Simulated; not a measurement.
# Na: computed property card

Na:
```cif
data_Na2
_chemical_formula_sum 'Na2'
_space_group_name_H-M_alt 'Im-3m'
_space_group_IT_number 229
_space_group_name_Hall '-I 4 2 3'
_cell_length_a 4.17133
_cell_length_b 4.17133
_cell_length_c 4.17133
_cell_angle_alpha 90.000
_cell_angle_beta 90.000
_cell_angle_gamma 90.000
loop_
_atom_site_label
_atom_site_type_symbol
_atom_site_symmetry_multiplicity
_atom_site_Wyckoff_symbol
_atom_site_fract_x
_atom_site_fract_y
_atom_site_fract_z
_atom_site_occupancy
Na1 Na 2 a 0.00000 0.00000 0.00000 1
```
(The calculation used a cell of 1 atom; values per cell refer to that cell.)

Space group Im-3m (No. 229), bcc (W type); conventional cell a = b = c = 4.171 Å, α = β = γ = 90.00°.

Method: DFT-PBEsol with PAW potentials. Structure relaxed to zero pressure with the same functional. Other levels are named where they apply.

**Cell and energy**

- Volume per atom = 36.29 Å³
- Density = 1.05 g/cm³

**Electronic structure**

- Electronic character: metallic (no gap)
- Density of states at the Fermi level: 0.47 states/eV per atom (mean over ±0.08 eV)

**Mechanics**

- Bulk modulus (Birch–Murnaghan fit): 7.9 GPa
- Pressure derivative B′: 3.7
- Elastic constants (relaxed ions, GPa): C11 = 8.8, C12 = 7.4, C44 = 6.4
- Mechanical stability: stable (all eigenvalues of C positive)
- Hill bulk and shear moduli: 7.9 and 2.8 GPa
- Young's modulus: 7.6 GPa
- Poisson's ratio: 0.34
- Debye temperature from the elastic constants: 165 K

Measured values beside these (the calculation is for a static lattice, so differences also hold thermal and zero-point effects unless the basis says static lattice):

| quantity | measured | PBEsol | basis and source |
|---|---|---|---|
| a (Å) | 4.214 | 4.171 | static lattice; 0 K; static lattice: zero-point anharmonic expansion removed; as given in Daniel Mejia-Rodriguez, S. B. Trickey, Physical review. B. (2018), arXiv:1807.09216 |
| B₀ (GPa) | 7.9 | 7.9 | static lattice; 0 K; 0 K value with the zero-point phonon effect removed; as given in Daniel Mejia-Rodriguez, S. B. Trickey, Physical review. B. (2018), arXiv:1807.09216 |
| C11 (GPa) | 8.2 | 8.8 | temperature not stated; as given in arXiv:1601.06701 |
| C12 (GPa) | 6.7 | 7.4 | temperature not stated; as given in arXiv:1601.06701 |
| C44 (GPa) | 5.5 | 6.4 | temperature not stated; as given in arXiv:1601.06701 |

Symmetry was held in the PBEsol relaxation. As this level gives no gap, shear constants depend on the k-mesh and smearing (Fermi–Dirac, 0.1 eV here).

Potentials: the earlier of the program's two PAW sets. The files were generated under PBE; for other functionals the program regenerates the frozen cores, and for LDA and PBEsol the local potential too.
